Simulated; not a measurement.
Chalcopyrite CdSnP₂, treated with r²SCAN+rVV10 (plane waves, PAW).

Run with plane-wave cutoff 560 eV, 8×8×8 k mesh, Fermi–Dirac smearing 0.01 eV, scalar-relativistic PAW data made under PBE.

Shape and atoms are relaxed at each volume.

The direct gap at Γ against volume; x = 100 ln(V/25.225 Å³). One gap is withheld.

```json
[
 {"V (Å³/atom)": "24.216", "x": "-4.08", "gap (eV)": "1.011"},
 {"V (Å³/atom)": "24.721", "x": "-2.02", "gap (eV)": "0.911"},
 {"V (Å³/atom)": "25.225", "x": "0.00", "gap (eV)": "0.812"},
 {"V (Å³/atom)": "25.730", "x": "1.98", "gap (eV)": "0.716"},
 {"V (Å³/atom)": "26.234", "x": "3.92", "gap (eV)": "?"}
]
```

**Question.** Fit a straight line to the rows shown, give the volume deformation potential and predict the withheld gap.

**Answer.** Means of the 4 rows: x̄ = -1.030, ȳ = 0.8625 eV. Σ(x − x̄)(y − ȳ) = -0.9939 and Σ(x − x̄)² = 20.404, so the slope is -0.0487 eV per unit of x, and dE_g/d ln V = -4.9 eV. At x = 3.92: 0.8625 + (-0.0487) × (3.92 − (-1.030)) = 0.621 eV. The run gives 0.623 eV, 0.002 eV above the line.

Measured, for comparison: band gap 1.17 eV (temperature not stated, not corrected to a static lattice, direct or pseudo-direct at Γ; as tabulated in Ghosh et al. (2024), arXiv:2401.16805).

Spin–orbit coupling is not included.

Note: the relaxation could not lower the start's symmetry, so the cell can be a saddle point above a distorted one; the bulk modulus comes from volumes at which shape and atoms were relaxed.

The program is an electronic-structure code.
